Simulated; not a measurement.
# AlNH₄ (triplet): one geometry, many settings at a displaced geometry (v1)

Aim: run AlNH₄ (triplet) at one geometry under a spread of methods and options, and see what each costs and gives.

Program: an electronic-structure code, Gaussian basis. Level of theory: the settings change from run to run. These are calculated values, not measurements.

25 further runs of the same task are left out: 7 for a known fault of the program, 6 that didn't finish, 12 set aside as unsound or not needed. Runs told in other sessions of the task aren't counted.

**1. The system**

The geometry is a PBE0/def2-TZVP stationary point (not a proven minimum) with its atoms shifted at random (size 0.040 Å).

6 atoms, charge 0, spin multiplicity 3.

Atoms are counted from 1 here; the program's logs count them from 0.

Bond lengths: Al1–N2 1.915 Å, Al1–H3 1.731 Å, Al1–H4 1.748 Å, N2–H5 1.133 Å, N2–H6 1.006 Å. Angles: N2–Al1–H3 76.8°, N2–Al1–H4 78.9°, H3–Al1–H4 155.7°, Al1–N2–H5 125.4°, Al1–N2–H6 128.0°, H5–N2–H6 106.6°.

As a file:

```
Al    0.0034    0.0049    0.7263
N     0.0026   -0.0112   -1.1882
H     0.0505   -1.6831    0.3456
H    -0.0522    1.7165    0.3754
H    -0.9210    0.0015   -1.8446
H     0.7954   -0.0115   -1.8074
```

**2. CCSD(T) on UHF/cc-pVDZ**

The input, in.yaml:

```yaml
crystal:
  periodic: [false, false, false]
  atoms:
    - {symbol: Al, position_ang: [0.003413, 0.004942, 0.726314]}
    - {symbol: N, position_ang: [0.002580, -0.011200, -1.188211]}
    - {symbol: H, position_ang: [0.050544, -1.683068, 0.345617]}
    - {symbol: H, position_ang: [-0.052233, 1.716474, 0.375420]}
    - {symbol: H, position_ang: [-0.920952, 0.001475, -1.844559]}
    - {symbol: H, position_ang: [0.795428, -0.011544, -1.807376]}
basis:
  gaussian: {orbitals: cc-pVDZ}
magnetization: {spin_polarized: true, initial_magnetization: 2}
correlation: {method: ccsd_t, electrons: valence}
output: {forces: true}
```

Launch:

```sh
$ dft run in.yaml --threads 1 --pin off --events-out ev --progress --plain --max-ram 2393MiB
```

Standard output (excerpt; [...] marks lines left out):

```text
Functional definition: HF
  name "HF"
  cite "Fock, Z. Phys. 61, 126 (1930) doi:10.1007/BF01340294"
  parent pbe
[...]
489 factors; integrals over basis functions are off by at most 1.4e-3 eV
[...]
mean field -8123.98187897 eV, -298.5508274193 hartree, gradient 2.5e-6 eV, S^2 2.036399; 7 other end points of the search recorded, 0 dependent functions left out
determinant -8123.98187897 eV, -298.5508274193 hartree, with singles and doubles -8130.99885517 eV, -298.8086965384 hartree
determinant -8123.26051988 eV, -298.5243179619 hartree, with singles and doubles -8130.40078561 eV, -298.7867178877 hartree
determinant -8121.07226405 eV, -298.4439010434 hartree, with singles and doubles -8128.45343747 eV, -298.7151541635 hartree
6 core orbitals not correlated: weight in the atoms' cores, before any rotation towards them, 1.000 or more for the frozen orbitals, at most 0.000 for the correlated occupied ones
reference -8123.98187897 eV, -298.5508274193 hartree; 7, 5 occupied and 39, 41 virtual orbitals, 489 factors
second order -5.89054578 eV of doubles, -0.00000000 eV of singles
cycle   1  -7.01624006 eV  change    7.4e-4 eV  update   2.7e-3
[...]
cycle  17  -7.01943877 eV  change    1.3e-7 eV  update   1.9e-7
perturbative correction -0.18572718 eV, -0.0068253479 hartree
[...]
Total energy: -8131.18704491 eV, -298.8156123839 hartree
Atom 0 at     0.003413     0.004942     0.726314 Å, force    -0.032704     0.136985     1.060913 eV/Å
Atom 1 at     0.002580    -0.011200    -1.188211 Å, force    -3.442625     0.147887    -2.114651 eV/Å
Atom 2 at     0.050544    -1.683068     0.345617 Å, force     0.008457    -0.220652     0.028721 eV/Å
Atom 3 at    -0.052233     1.716474     0.375420 Å, force     0.002749     0.031453     0.024602 eV/Å
Atom 4 at    -0.920952     0.001475    -1.844559 Å, force     2.536590    -0.064066     1.793667 eV/Å
Atom 5 at     0.795428    -0.011544    -1.807376 Å, force     0.927533    -0.031608    -0.793252 eV/Å
Dipole moment:    -0.016570    -0.007832    -0.829969 e Å
```

Run time: 11 s. Hardware: 1 thread of Arm Neoverse V1, shared host.

From the report: ⟨S²⟩ of the determinant 2.036 (pure triplet: 2.00); correlation -7.2052 eV; T1 0.038; largest double amplitude 0.06.

**3. CASCI(6,8)/STO-3G**

Changes to in.yaml since step 2:

```diff
@@ -10,5 +10,6 @@
 basis:
-  gaussian: {orbitals: cc-pVDZ}
-magnetization: {spin_polarized: true, initial_magnetization: 2}
-correlation: {method: ccsd_t, electrons: valence}
-output: {forces: true}
+  gaussian: {orbitals: STO-3G}
+magnetization: {spin_polarized: false, initial_magnetization: 2}
+correlation: {active_space: {window: {electrons: 6, orbitals: 8}, fixed_orbitals: true}}
+accuracy: high
+scf: {lower_state_search: off}
```

Launched as before.

Standard output:

```text
Functional definition: HF
  name "HF"
  cite "Fock, Z. Phys. 61, 126 (1930) doi:10.1007/BF01340294"
  parent pbe
  exchange = exact_x
  correlation = 0
these checks for a lower state are left out or cut short: stability, starts, cluster_reference, orbital_swaps, neighbouring_geometries, increment
314 factors; integrals over basis functions are off by at most 3.6e-9 eV
mean field evaluation 1: about -8021.8342 eV, gradient 1.0e1 eV
mean field evaluation 2: about -8021.9110 eV, gradient 1.0e1 eV
mean field evaluation 4: about -8022.6816 eV, gradient 1.3e0 eV
mean field evaluation 8: about -8022.7397 eV, gradient 8.9e-2 eV
mean field -8022.73991791 eV, -294.8302539747 hartree, gradient 2.1e-8 eV, S^2 2.000000; 0 other end points of the search recorded, 0 dependent functions left out
reference -8022.73991791 eV, -294.8302539747 hartree; 13, 11 occupied and 5, 7 virtual orbitals, 314 factors
state -8023.22606299 eV, -294.8481194768 hartree
Total energy: -8023.22606299 eV, -294.8481194768 hartree
Checks for a lower state left out: stability, starts, cluster_reference, orbital_swaps, neighbouring_geometries, increment
```

Wall time 0.24 s (1 thread of Arm Neoverse V1, shared host).

From the report: 3,136 determinants; active occupations 1.99, 1.97, 1.01, 1.00, 0.02, 0.01, 0.00, 0.00.

**4. CASCI(6,4)/6-31G**

Changes to in.yaml since step 3:

```diff
@@ -10,6 +10,5 @@
 basis:
-  gaussian: {orbitals: STO-3G}
+  gaussian: {orbitals: 6-31G}
 magnetization: {spin_polarized: false, initial_magnetization: 2}
-correlation: {active_space: {window: {electrons: 6, orbitals: 8}, fixed_orbitals: true}}
-accuracy: high
+correlation: {active_space: {window: {electrons: 6, orbitals: 4}, fixed_orbitals: true, states: [{multiplicity: 3, weights: [1, 0.5, 0.5, 1]}], root: 3}}
 scf: {lower_state_search: off}
```

Launched as before.

Standard output (excerpt; [...] marks lines left out):

```text
Functional definition: HF
  name "HF"
  cite "Fock, Z. Phys. 61, 126 (1930) doi:10.1007/BF01340294"
  parent pbe
[...]
699 factors; integrals over basis functions are off by at most 1.8e-7 eV
[...]
mean field -8122.09736103 eV, -298.4815726624 hartree, gradient 1.7e-6 eV, S^2 2.000000; 0 other end points of the search recorded, 0 dependent functions left out
reference -8122.09736103 eV, -298.4815726624 hartree; 13, 11 occupied and 17, 19 virtual orbitals, 699 factors
state -8122.12015909 eV, -298.4824104758 hartree
state -8116.82472791 eV, -298.2878069691 hartree
state -8116.27743519 eV, -298.2676943328 hartree
state -8114.88856469 eV, -298.2166542833 hartree
Total energy: -8114.88856469 eV, -298.2166542833 hartree
Checks for a lower state left out: stability, starts, cluster_reference, orbital_swaps, neighbouring_geometries, increment
```

Wall time 0.3 s (1 thread of Arm Neoverse V1, shared host).

From the report: 16 determinants; active occupations (of the averaged states) 1.78, 1.54, 1.39, 1.28.

**5. BCCD on UHF/cc-pVDZ**

Changes to in.yaml since step 4:

```diff
@@ -10,5 +10,5 @@
 basis:
-  gaussian: {orbitals: 6-31G}
-magnetization: {spin_polarized: false, initial_magnetization: 2}
-correlation: {active_space: {window: {electrons: 6, orbitals: 4}, fixed_orbitals: true, states: [{multiplicity: 3, weights: [1, 0.5, 0.5, 1]}], root: 3}}
-scf: {lower_state_search: off}
+  gaussian: {orbitals: cc-pVDZ}
+magnetization: {spin_polarized: true, initial_magnetization: 2}
+correlation: {method: bccd, electrons: outside_noble_gas}
+output: {forces: true}
```

The command is unchanged.

Standard output (excerpt; [...] marks lines left out):

```text
Functional definition: HF
  name "HF"
  cite "Fock, Z. Phys. 61, 126 (1930) doi:10.1007/BF01340294"
  parent pbe
[...]
489 factors; integrals over basis functions are off by at most 1.4e-3 eV
[...]
mean field -8123.98187897 eV, -298.5508274193 hartree, gradient 2.5e-6 eV, S^2 2.036399; 7 other end points of the search recorded, 0 dependent functions left out
determinant -8123.98187897 eV, -298.5508274193 hartree, with singles and doubles -8130.99885517 eV, -298.8086965384 hartree
determinant -8123.26051988 eV, -298.5243179619 hartree, with singles and doubles -8130.40078561 eV, -298.7867178877 hartree
determinant -8121.07226405 eV, -298.4439010434 hartree, with singles and doubles -8128.45343747 eV, -298.7151541635 hartree
6 core orbitals not correlated: weight in the atoms' cores, before any rotation towards them, 1.000 or more for the frozen orbitals, at most 0.000 for the correlated occupied ones
reference -8123.98187897 eV, -298.5508274193 hartree; 7, 5 occupied and 39, 41 virtual orbitals, 489 factors
second order -5.89054578 eV of doubles, -0.00000000 eV of singles
cycle   1  -7.00599149 eV  change    1.1e-2 eV  update   1.7e-2
[...]
cycle  20  -7.00259030 eV  change    1.0e-7 eV  update   2.7e-7
[...]
Total energy: -8130.98446926 eV, -298.8081678662 hartree
Atom 0 at     0.003413     0.004942     0.726314 Å, force    -0.027234     0.137042     1.099354 eV/Å
Atom 1 at     0.002580    -0.011200    -1.188211 Å, force    -3.460162     0.155095    -2.304420 eV/Å
Atom 2 at     0.050544    -1.683068     0.345617 Å, force     0.003867    -0.173180     0.056697 eV/Å
Atom 3 at    -0.052233     1.716474     0.375420 Å, force     0.002126    -0.018870     0.049264 eV/Å
Atom 4 at    -0.920952     0.001475    -1.844559 Å, force     2.605758    -0.067588     1.845569 eV/Å
Atom 5 at     0.795428    -0.011544    -1.807376 Å, force     0.875646    -0.032499    -0.746463 eV/Å
Dipole moment:    -0.018494    -0.008130    -0.855426 e Å
```

It took 11 s on 1 thread of Arm Neoverse V1, shared host.

From the report: ⟨S²⟩ of the determinant 2.036 (pure triplet: 2.00); correlation -7.0026 eV; largest double amplitude 0.07.

**6. BCCD(T) on ROHF/cc-pVDZ**

Changes to in.yaml since step 5:

```diff
@@ -11,4 +11,5 @@
   gaussian: {orbitals: cc-pVDZ}
-magnetization: {spin_polarized: true, initial_magnetization: 2}
-correlation: {method: bccd, electrons: outside_noble_gas}
+magnetization: {spin_polarized: false, initial_magnetization: 2}
+correlation: {method: bccd_t, electrons: outside_noble_gas}
+accuracy: high
 output: {forces: true}
```

Same command.

Standard output (excerpt; [...] marks lines left out):

```text
Functional definition: HF
  name "HF"
  cite "Fock, Z. Phys. 61, 126 (1930) doi:10.1007/BF01340294"
  parent pbe
[...]
1196 factors; integrals over basis functions are off by at most 3.8e-9 eV
[...]
mean field -8123.71981689 eV, -298.5411968157 hartree, gradient 1.5e-8 eV, S^2 2.000000; 10 other end points of the search recorded, 0 dependent functions left out
[...]
determinant -8123.71981689 eV, -298.5411968157 hartree, with singles and doubles -8130.98552127 eV, -298.8082065269 hartree
determinant -8123.00185191 eV, -298.5148120891 hartree, with singles and doubles -8130.40577165 eV, -298.7869011210 hartree
determinant -8120.70147576 eV, -298.4302748248 hartree, with singles and doubles -8128.44066767 eV, -298.7146848818 hartree
[...]
second order -5.96871073 eV of doubles, -0.13705324 eV of singles
cycle   1  -7.27218811 eV  change   -6.5e-3 eV  update   2.2e-2
[...]
cycle  33  -7.26415549 eV  change  -3.4e-10 eV  update   1.3e-9
perturbative correction -0.21084535 eV, -0.0077484237 hartree
[...]
Total energy: -8131.19481773 eV, -298.8158980298 hartree
Atom 0 at     0.003413     0.004942     0.726314 Å, force    -0.031587     0.136653     1.053827 eV/Å
Atom 1 at     0.002580    -0.011200    -1.188211 Å, force    -3.440663     0.147129    -2.105799 eV/Å
Atom 2 at     0.050544    -1.683068     0.345617 Å, force     0.008064    -0.228082     0.029301 eV/Å
Atom 3 at    -0.052233     1.716474     0.375420 Å, force     0.001551     0.038917     0.024635 eV/Å
Atom 4 at    -0.920952     0.001475    -1.844559 Å, force     2.533573    -0.063190     1.792175 eV/Å
Atom 5 at     0.795428    -0.011544    -1.807376 Å, force     0.929062    -0.031428    -0.794138 eV/Å
Dipole moment:    -0.016664    -0.007771    -0.826034 e Å
```

Wall time 38 s (1 thread of Arm Neoverse V1, shared host); peak memory 0.48 GiB.

From the report: correlation -7.4750 eV; largest double amplitude 0.07.

**7. All runs side by side**

Where basis and cores are those of an earlier UCCSDT(Q)/cc-pVDZ run (-8131.2425 eV), and the records show the same count of frozen orbitals and kind of state, the miss against it is given; a blank cell means that this couldn't be shown.

| level | correlated | functions | energy (eV) | from UCCSDT(Q) (meV) | time |
| --- | --- | --- | --- | --- | --- |
| CCSD(T) on UHF/cc-pVDZ | valence | 52 | -8131.1870 | 55.5 | 11 s |
| CASCI(6,8)/STO-3G |  | 18 | -8023.2261 |  | 0.24 s |
| CASCI(6,4)/6-31G (excited root 3 of an average) |  | 30 | -8114.8886 |  | 0.3 s |
| BCCD on UHF/cc-pVDZ | outside noble gas | 52 | -8130.9845 | 258.1 | 11 s |
| BCCD(T) on ROHF/cc-pVDZ | outside noble gas | 52 | -8131.1948 | 47.7 | 38 s |

**8. Summary of results**

```
quantity                          value
    runs                              5
quickest      CASCI(6,8)/STO-3G, 0.24 s
 slowest  BCCD(T) on ROHF/cc-pVDZ, 38 s
```

Total energies in different bases, with other cores or another treatment of relativity can't be set against each other. BCCD(T) on ROHF/cc-pVDZ took 156 times as long as CASCI(6,8)/STO-3G; the jobs differ in more than the method. Among the correlated runs with a miss given, it spans +48 to +258 meV.
